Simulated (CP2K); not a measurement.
# C2H5F (SMILES CCF): PBE/DZVP-MOLOPT-SR-GTH (core potential)

What is the energy change on altering one bond length of C2H5F at PBE/DZVP-MOLOPT-SR-GTH (core potential)? 

The results are computed with CP2K 2026.2.

1 further run of the same task is left out (it didn't finish).

**What was measured.**

NIST CCCBDB quotes, for the gas: dipole moment 1.96 D.

How close the calculation comes is told below.

**1. The system as given**

C2H5F: 8 atoms, total charge 0, spin state singlet. As SMILES, `CCF`. The coordinates come from a PBE0-D4/def2-TZVP relaxation.

Bond lengths: C1–C2 1.504 Å, C2–F3 1.386 Å, C1–H4 1.093 Å, C1–H5 1.092 Å, C1–H6 1.091 Å, C2–H7 1.094 Å, C2–H8 1.094 Å. Some angles: C1–C2–F3 110.1°, C1–C2–H7 111.6°, C1–C2–H8 111.6°, F3–C2–H7 107.4°, F3–C2–H8 107.4°, C2–C1–H4 109.9°, C2–C1–H5 110.8°, C2–C1–H6 110.8°, H7–C2–H8 108.6°, H4–C1–H5 108.4°.

**2. A single-point energy at PBE/DZVP-MOLOPT-SR-GTH (core potential)**

Input file mol.inp:

```
&FORCE_EVAL
   METHOD QUICKSTEP
   &DFT
      BASIS_SET_FILE_NAME BASIS_MOLOPT
      POTENTIAL_FILE_NAME GTH_POTENTIALS
      CHARGE 0
      MULTIPLICITY 1
      # Quickstep
      &QS
         METHOD GPW
         EPS_DEFAULT 1.0E-10
      &END QS
      # real-space grids
      &MGRID
         CUTOFF 400
         REL_CUTOFF 50
         NGRIDS 4
      &END MGRID
      # no periodic images
      &POISSON
         PERIODIC NONE
         POISSON_SOLVER WAVELET
      &END POISSON
      # self-consistent field
      &SCF
         SCF_GUESS ATOMIC
         EPS_SCF 1.0E-06
         MAX_SCF 30
         &OT ON
            MINIMIZER DIIS
            PRECONDITIONER FULL_SINGLE_INVERSE
         &END OT
         &OUTER_SCF
            EPS_SCF 1.0E-06
            MAX_SCF 8
         &END OUTER_SCF
      &END SCF
      &XC
         &XC_FUNCTIONAL PBE
         &END XC_FUNCTIONAL
      &END XC
      # extra output
      &PRINT
         &MOMENTS
            PERIODIC F
            REFERENCE COM
            MAX_MOMENT 1
         &END MOMENTS
         &MO_CUBES
            NLUMO 1
            NHOMO -1
            WRITE_CUBE F
         &END MO_CUBES
         &HIRSHFELD OFF
         &END HIRSHFELD
      &END PRINT
   &END DFT
   # atoms, cell and kinds
   &SUBSYS
      &CELL
         ABC [angstrom] 13.1 13.1 13.1
         PERIODIC NONE
      &END CELL
      &COORD
         C     -0.431700     0.566900    -0.264600
         C      0.378400    -0.599100     0.230500
         F      1.663300    -0.186400     0.546500
         H     -1.443900     0.237400    -0.512600
         H      0.018600     0.998500    -1.160400
         H     -0.500300     1.343000     0.499800
         H      0.464000    -1.381500    -0.529800
         H     -0.056300    -1.036000     1.134800
      &END COORD
      &TOPOLOGY
         &CENTER_COORDINATES
         &END CENTER_COORDINATES
      &END TOPOLOGY
      &KIND C
         BASIS_SET DZVP-MOLOPT-SR-GTH-q4
         POTENTIAL GTH-PBE-q4
      &END KIND
      &KIND F
         BASIS_SET DZVP-MOLOPT-SR-GTH-q7
         POTENTIAL GTH-PBE-q7
      &END KIND
      &KIND H
         BASIS_SET DZVP-MOLOPT-SR-GTH-q1
         POTENTIAL GTH-PBE-q1
      &END KIND
   &END SUBSYS
&END FORCE_EVAL
&GLOBAL
   PROJECT mol
   RUN_TYPE ENERGY
   PRINT_LEVEL MEDIUM
&END GLOBAL
```

Started as:

```console
OMP_NUM_THREADS=1 cp2k.psmp -i mol.inp > mol.out 2>&1
```

Output:

```text
CP2K| version string:                                       CP2K version 2026.2
[...]
 GLOBAL| Method name                                                        CP2K
[...]
 GLOBAL| Run type                                                         ENERGY
[...]
 DFT| Spin restricted Kohn-Sham (RKS) calculation                            RKS
 DFT| Multiplicity                                                             1
[...]
 DFT| Charge                                                                   0
[...]
 FUNCTIONAL| PBE:
 QS| Method:                                                                 GPW
[...]
 QS| Density cutoff [a.u.]:                                                200.0
[...]
 QS| Relative density cutoff [a.u.]:                                        25.0
[...]
                             - Atoms:                                          8
[...]
                             - Spherical basis functions:                     64
[...]
 Number of electrons:                                                         20
[...]
     1 OT DIIS     0.80E-01    3.1     0.23737450       -36.1020518409 -3.61E+01
[...]
    27 OT DIIS     0.80E-01    2.6     0.00000086       -38.5958562511 -8.48E-11
  *** SCF run converged in    27 steps ***
[...]
  Overlap energy of the core charge distribution:               0.00000146358028
  Self energy of the core charge distribution:                -98.03481837024022
  Core Hamiltonian energy:                                     29.08336876163001
  Hartree energy:                                              40.33049097829825
  Exchange-correlation energy:                                 -9.97489908435009
  Total energy:                                               -38.59585625108176
[...]
                     Mulliken Population Analysis
 #  Atom  Element  Kind  Atomic population                           Net charge
       1     C        1          4.264744                             -0.264744
       2     C        1          3.994323                              0.005677
       3     F        2          7.189766                             -0.189766
       4     H        3          0.908606                              0.091394
       5     H        3          0.910588                              0.089412
       6     H        3          0.910616                              0.089384
       7     H        3          0.910666                              0.089334
       8     H        3          0.910691                              0.089309
 # Total charge                             20.000000                 -0.000000
[...]
  Dipole moment [Debye]
    X= -0.1728428E+01 Y= -0.3145914E+00 Z= -0.4742885E+00  Total=      1.8197195
[...]
 HOMO - LUMO gap [eV] :    9.732466
 ENERGY| Total FORCE_EVAL ( QS ) energy [hartree]            -38.595856251081763
[...]
```

Wall time 72 s (1 thread of Arm Neoverse V2, shared host); peak memory 1.4 GiB.

**3. The distorted shape**

Input file molecule.inp:

```
&GLOBAL
   PROJECT molecule
   RUN_TYPE ENERGY
   PRINT_LEVEL MEDIUM
&END
&FORCE_EVAL
   METHOD QUICKSTEP
   &DFT
      BASIS_SET_FILE_NAME BASIS_MOLOPT
      POTENTIAL_FILE_NAME GTH_POTENTIALS
      &QS
         METHOD GPW
         EPS_DEFAULT 1.0E-10
      &END
      &MGRID
         CUTOFF 400
         REL_CUTOFF 50
         NGRIDS 4
      &END
      &POISSON
         PERIODIC NONE
         POISSON_SOLVER WAVELET
      &END
      &SCF
         SCF_GUESS ATOMIC
         EPS_SCF 1.0E-06
         MAX_SCF 40
         &OT
            MINIMIZER DIIS
            PRECONDITIONER FULL_SINGLE_INVERSE
         &END
         &OUTER_SCF
            EPS_SCF 1.0E-06
            MAX_SCF 8
         &END
      &END
      &XC
         &XC_FUNCTIONAL PBE
         &END
      &END
      &PRINT
         &MOMENTS
            PERIODIC F
            REFERENCE COM
            MAX_MOMENT 1
         &END
         &MO_CUBES
            NLUMO 1
            NHOMO -1
            WRITE_CUBE F
         &END
         &HIRSHFELD OFF
         &END
      &END
   &END
   &SUBSYS
      &CELL
         ABC 13.1 13.1 13.1
         PERIODIC NONE
      &END
      &COORD
         C     -0.656833     0.351117     0.183265
         C      0.153267    -0.814883     0.678365
         F      1.438167    -0.402183     0.994365
         H     -1.669033     0.021617    -0.064735
         H      0.018600     0.998500    -1.160400
         H     -0.725433     1.127217     0.947665
         H      0.238867    -1.597283    -0.081935
         H     -0.281433    -1.251783     1.582665
      &END
      &TOPOLOGY
         &CENTER_COORDINATES
         &END
      &END
      &KIND C
         BASIS_SET DZVP-MOLOPT-SR-GTH-q4
         POTENTIAL GTH-PBE-q4
      &END
      &KIND F
         BASIS_SET DZVP-MOLOPT-SR-GTH-q7
         POTENTIAL GTH-PBE-q7
      &END
      &KIND H
         BASIS_SET DZVP-MOLOPT-SR-GTH-q1
         POTENTIAL GTH-PBE-q1
      &END
   &END
&END
```

Started as:

```console
OMP_NUM_THREADS=1 cp2k.psmp -i molecule.inp > molecule.out 2>&1
```

Output, shortened:

```text
CP2K| version string:                                       CP2K version 2026.2
[...]
 GLOBAL| Method name                                                        CP2K
[...]
 GLOBAL| Run type                                                         ENERGY
[...]
 DFT| Spin restricted Kohn-Sham (RKS) calculation                            RKS
 DFT| Multiplicity                                                             1
[...]
 DFT| Charge                                                                   0
[...]
 FUNCTIONAL| PBE:
 QS| Method:                                                                 GPW
[...]
 QS| Density cutoff [a.u.]:                                                200.0
[...]
 QS| Relative density cutoff [a.u.]:                                        25.0
[...]
                             - Atoms:                                          8
[...]
                             - Spherical basis functions:                     64
[...]
 Number of electrons:                                                         20
[...]
     1 OT DIIS     0.80E-01    3.2     0.25163499       -35.7411136081 -3.57E+01
[...]
    30 OT DIIS     0.80E-01    2.7     0.00000083       -38.5171135212 -1.90E-10
  *** SCF run converged in    30 steps ***
[...]
  Overlap energy of the core charge distribution:               0.00000116347043
  Self energy of the core charge distribution:                -98.03481837024022
  Core Hamiltonian energy:                                     28.82349032390406
  Hartree energy:                                              40.55886757164835
  Exchange-correlation energy:                                 -9.86465420994026
  Total energy:                                               -38.51711352115765
[...]
                     Mulliken Population Analysis
 #  Atom  Element  Kind  Atomic population                           Net charge
       1     C        1          4.303667                             -0.303667
       2     C        1          4.013315                             -0.013315
       3     F        2          7.193313                             -0.193313
       4     H        3          0.923370                              0.076630
[...]
  Dipole moment [Debye]
    X= -0.1619474E+01 Y= -0.3486620E+00 Z= -0.5157573E+00  Total=      1.7350123
[...]
 HOMO - LUMO gap [eV] :    7.091653
 ENERGY| Total FORCE_EVAL ( QS ) energy [hartree]            -38.517113521157647
[...]
```

Wall time 82 s (1 thread of Arm Neoverse V2, shared host); peak memory 1.4 GiB.

**4. Summary of results**

Level: PBE/DZVP-MOLOPT-SR-GTH (core potential).

| quantity | value |
| --- | --- |
| first shape: total energy | -38.59586 Eh |
| first shape: dipole moment | 1.82 D |
| first shape: HOMO energy | -7.59 eV |
| first shape: LUMO energy | 2.14 eV |
| first shape: HOMO–LUMO gap | 9.73 eV |
| distorted shape: total energy | -38.51711 Eh |
| distorted shape: dipole moment | 1.74 D |
| distorted shape: HOMO energy | -7.12 eV |
| distorted shape: LUMO energy | -0.03 eV |
| distorted shape: HOMO–LUMO gap | 7.09 eV |
| energy change with the C1–H5 bond stretched from 1.092 to 1.637 Å | 2.143 eV |

In words: With the C1–H5 bond stretched from 1.092 to 1.637 Å the energy rises by 2.14 eV (49 kcal/mol). The first shape isn't relaxed at this level, so the change isn't measured from a minimum. The measured dipole moment is 1.96 D (NIST CCCBDB); the computed value is 0.14 D (7 %) too low.
